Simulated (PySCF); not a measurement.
PySCF input (TPSS/def2-TZVPD):

```python
from pyscf import gto, scf, dft

mol = gto.M(
    atom='''
    S    -0.00000000   -0.00000000   -0.07935692
    H     0.00000000    0.00000000    1.26971067
    ''',
    basis='def2-tzvpd',
    charge=-1,
    spin=0,
    verbose=4,
)

mf = dft.RKS(mol, xc='tpss').density_fit(auxbasis='def2-universal-jkfit')
mf.grids.level = 3
mf.conv_tol = 1e-9
mf.max_cycle = 100
mf.max_memory = 1500
mf.kernel()
if not mf.converged:
    mf = mf.newton()
    mf.kernel(mf.make_rdm1())
mf.analyze()
```

Output:

```
PySCF version 2.14.0

[INPUT] verbose = 4
[INPUT] num. atoms = 2
[INPUT] num. electrons = 18
[INPUT] charge = -1
[INPUT] spin (= nelec alpha-beta = 2S) = 0
[INPUT] symmetry False subgroup None
[INPUT] Mole.unit = angstrom
[INPUT] Symbol           X                Y                Z      unit          X                Y                Z       unit  Magmom
[INPUT]  1 S      0.000000000000   0.000000000000  -0.079356920000 AA    0.000000000000   0.000000000000  -0.149962844889 Bohr   0.0
[INPUT]  2 H      0.000000000000   0.000000000000   1.269710670000 AA    0.000000000000   0.000000000000   2.399405423738 Bohr   0.0

nuclear repulsion = 6.27606462232185
number of shells = 21
number of NR pGTOs = 83
number of NR cGTOs = 55
basis = def2-tzvpd
ecp = {}

******** <class 'pyscf.df.df_jk.DFRKS'> ********
method = DFRKS
initial guess = minao
damping factor = 0
level_shift factor = 0
DIIS = <class 'pyscf.scf.diis.CDIIS'>
diis_start_cycle = 1
diis_space = 8
diis_damp = 0
SCF conv_tol = 1e-09
SCF conv_tol_grad = None
SCF max_cycles = 100
direct_scf = False
XC library pyscf.dft.libxc version 7.1.2
    S. Lehtola, C. Steigemann, M. J. T. Oliveira, and M. A. L. Marques,  SoftwareX 7, 1–5 (2018)
XC functionals = tpss
    J. Tao, J. P. Perdew, V. N. Staroverov, and G. E. Scuseria,  Phys. Rev. Lett. 91, 146401 (2003)
    J. P. Perdew, J. Tao, V. N. Staroverov, and G. E. Scuseria,  J. Chem. Phys. 120, 6898 (2004)
    J. Tao, J. P. Perdew, V. N. Staroverov, and G. E. Scuseria,  Phys. Rev. Lett. 91, 146401 (2003)
    J. P. Perdew, J. Tao, V. N. Staroverov, and G. E. Scuseria,  J. Chem. Phys. 120, 6898 (2004)
radial grids:
    Treutler-Ahlrichs [JCP 102, 346 (1995); DOI:10.1063/1.469408] (M4) radial grids

becke partition: Becke, JCP 88, 2547 (1988); DOI:10.1063/1.454033
pruning grids: <function nwchem_prune>
grids dens level: 3
symmetrized grids: False
atomic radii adjust function: <function treutler_atomic_radii_adjust>
small_rho_cutoff = 0
Set gradient conv threshold to 3.16228e-05
Initial guess from minao.
tot grids = 28688
init E= -398.710404785379
  HOMO = -0.272755276127375  LUMO = -0.0267178634466489  gap/eV = 6.69502
cycle= 1 E= -398.778419213134  delta_E= -0.068  |g|= 0.424  |ddm|= 0.889
  HOMO = 0.146550112795487  LUMO = 0.185881663632184  gap/eV = 1.07027
cycle= 2 E= -398.294201200597  delta_E= 0.484  |g|= 1.13  |ddm|= 2.04
  HOMO = 0.0189916815019426  LUMO = 0.152520930614067  gap/eV = 3.63352
cycle= 3 E= -398.861023341512  delta_E= -0.567  |g|= 0.0258  |ddm|= 1.62
  HOMO = 0.0357803142505811  LUMO = 0.16081953098096  gap/eV = 3.40249
cycle= 4 E= -398.861204518785  delta_E= -0.000181  |g|= 0.0113  |ddm|= 0.103
  HOMO = 0.0332229944306547  LUMO = 0.159793861256887  gap/eV = 3.44417
cycle= 5 E= -398.861253351662  delta_E= -4.88e-05  |g|= 0.00381  |ddm|= 0.0182
  HOMO = 0.0331001615617688  LUMO = 0.159973378170703  gap/eV = 3.45240
cycle= 6 E= -398.861257985529  delta_E= -4.63e-06  |g|= 0.00189  |ddm|= 0.00438
  HOMO = 0.0329680531208646  LUMO = 0.159888779275335  gap/eV = 3.45369
cycle= 7 E= -398.861259194938  delta_E= -1.21e-06  |g|= 0.000189  |ddm|= 0.0014
  HOMO = 0.0329389571311508  LUMO = 0.159866989236327  gap/eV = 3.45389
cycle= 8 E= -398.861259207086  delta_E= -1.21e-08  |g|= 4.52e-05  |ddm|= 0.000171
  HOMO = 0.0329277881077694  LUMO = 0.159861789627275  gap/eV = 3.45405
cycle= 9 E= -398.861259207953  delta_E= -8.66e-10  |g|= 4.62e-06  |ddm|= 5.28e-05
  HOMO = 0.0329256717440365  LUMO = 0.159860785640432  gap/eV = 3.45408
Extra cycle  E= -398.861259207941  delta_E= 1.21e-11  |g|= 7.72e-06  |ddm|= 1.22e-05
converged SCF energy = -398.861259207941
**** SCF Summaries ****
Total Energy =                        -398.861259207940805
Nuclear Repulsion Energy =               6.276064622321853
One-electron Energy =                 -567.969895136275454
Two-electron Energy =                  162.832571306012795
Two-electron Coulomb Energy =          189.068262107566937
DFT Exchange-Correlation Energy =      -26.235690801554135
HOMO-LUMO gap [eV] =                     3.454080383727481
**** MO energy ****
MO #1   energy= -88.0742356822059  occ= 2
MO #2   energy= -7.45353804730298  occ= 2
MO #3   energy= -5.43441890928177  occ= 2
MO #4   energy= -5.42712882025385  occ= 2
MO #5   energy= -5.42712882025384  occ= 2
MO #6   energy= -0.374891812405771 occ= 2
MO #7   energy= -0.0985147235197843 occ= 2
MO #8   energy= 0.0329256717440235 occ= 2
MO #9   energy= 0.0329256717440365 occ= 2
MO #10  energy= 0.159860785640432  occ= 0
MO #11  energy= 0.175805775822254  occ= 0
MO #12  energy= 0.175861704019463  occ= 0
MO #13  energy= 0.175861704019468  occ= 0
MO #14  energy= 0.255920084949455  occ= 0
MO #15  energy= 0.315611666114625  occ= 0
MO #16  energy= 0.315611666114631  occ= 0
MO #17  energy= 0.331682841055993  occ= 0
MO #18  energy= 0.331682848158346  occ= 0
MO #19  energy= 0.386553817265415  occ= 0
MO #20  energy= 0.406821571960851  occ= 0
MO #21  energy= 0.436663193665683  occ= 0
MO #22  energy= 0.436663193665694  occ= 0
MO #23  energy= 0.562241115229831  occ= 0
MO #24  energy= 0.617070288167318  occ= 0
MO #25  energy= 0.617070288167331  occ= 0
MO #26  energy= 0.652726769676402  occ= 0
MO #27  energy= 0.690886942903489  occ= 0
MO #28  energy= 0.690886942903521  occ= 0
MO #29  energy= 0.718022629614456  occ= 0
MO #30  energy= 0.718022774795172  occ= 0
MO #31  energy= 0.899544692971482  occ= 0
MO #32  energy= 1.15077529036003   occ= 0
MO #33  energy= 1.67150965557722   occ= 0
MO #34  energy= 1.67150965557725   occ= 0
MO #35  energy= 1.7794420114808    occ= 0
MO #36  energy= 1.82082276416032   occ= 0
MO #37  energy= 1.82082276416033   occ= 0
MO #38  energy= 1.83421509811445   occ= 0
MO #39  energy= 1.83421528190691   occ= 0
MO #40  energy= 1.90538437287866   occ= 0
MO #41  energy= 1.90538493824838   occ= 0
MO #42  energy= 1.92613500120252   occ= 0
MO #43  energy= 1.92613500120254   occ= 0
MO #44  energy= 2.01002651896265   occ= 0
MO #45  energy= 2.14319855301233   occ= 0
MO #46  energy= 2.14319855301234   occ= 0
MO #47  energy= 2.21866044789929   occ= 0
MO #48  energy= 2.44066702326389   occ= 0
MO #49  energy= 2.4406670232639    occ= 0
MO #50  energy= 2.92444981898099   occ= 0
MO #51  energy= 3.23065515052855   occ= 0
MO #52  energy= 9.06968312941323   occ= 0
MO #53  energy= 9.06968312941328   occ= 0
MO #54  energy= 9.1505586349768    occ= 0
MO #55  energy= 19.0848926688308   occ= 0
 ** Mulliken pop on meta-lowdin orthogonal AOs  **
 ** Mulliken pop  **
pop of  0 S 1s            1.99999
pop of  0 S 2s            1.99972
pop of  0 S 3s            1.84026
pop of  0 S 4s            0.00802
pop of  0 S 5s            0.00031
pop of  0 S 6s            0.00003
pop of  0 S 2px           1.99989
pop of  0 S 2py           1.99989
pop of  0 S 2pz           1.99983
pop of  0 S 3px           1.93930
pop of  0 S 3py           1.93930
pop of  0 S 3pz           1.18142
pop of  0 S 4px           0.03834
pop of  0 S 4py           0.03834
pop of  0 S 4pz           0.00246
pop of  0 S 5px           0.00748
pop of  0 S 5py           0.00748
pop of  0 S 5pz           0.00096
pop of  0 S 6px           0.00120
pop of  0 S 6py           0.00120
pop of  0 S 6pz           0.00004
pop of  0 S 7px           0.00061
pop of  0 S 7py           0.00061
pop of  0 S 7pz           0.00006
pop of  0 S 3dxy          0.00000
pop of  0 S 3dyz          0.00107
pop of  0 S 3dz^2         0.01013
pop of  0 S 3dxz          0.00107
pop of  0 S 3dx2-y2       0.00000
pop of  0 S 4dxy          0.00000
pop of  0 S 4dyz          0.00003
pop of  0 S 4dz^2         0.00029
pop of  0 S 4dxz          0.00003
pop of  0 S 4dx2-y2       0.00000
pop of  0 S 5dxy          0.00000
pop of  0 S 5dyz          0.00000
pop of  0 S 5dz^2         0.00026
pop of  0 S 5dxz          0.00000
pop of  0 S 5dx2-y2       0.00000
pop of  0 S 4f-3          0.00000
pop of  0 S 4f-2          0.00000
pop of  0 S 4f-1          0.00027
pop of  0 S 4f+0          0.00054
pop of  0 S 4f+1          0.00027
pop of  0 S 4f+2          0.00000
pop of  0 S 4f+3          0.00000
pop of  1 H 1s            0.94462
pop of  1 H 2s            0.00626
pop of  1 H 3s            0.00080
pop of  1 H 2px           0.00658
pop of  1 H 2py           0.00658
pop of  1 H 2pz           0.00143
pop of  1 H 3px           0.00522
pop of  1 H 3py           0.00522
pop of  1 H 3pz           0.00257
 ** Mulliken atomic charges  **
charge of    0S =     -1.02071
charge of    1H =      0.02071

WARN: System has nonzero charge -1; the dipole moment is origin-dependent.
Location of origin: [0. 0. 0.]

Dipole moment(X, Y, Z, Debye): -0.00000,  0.00000,  0.51388
```
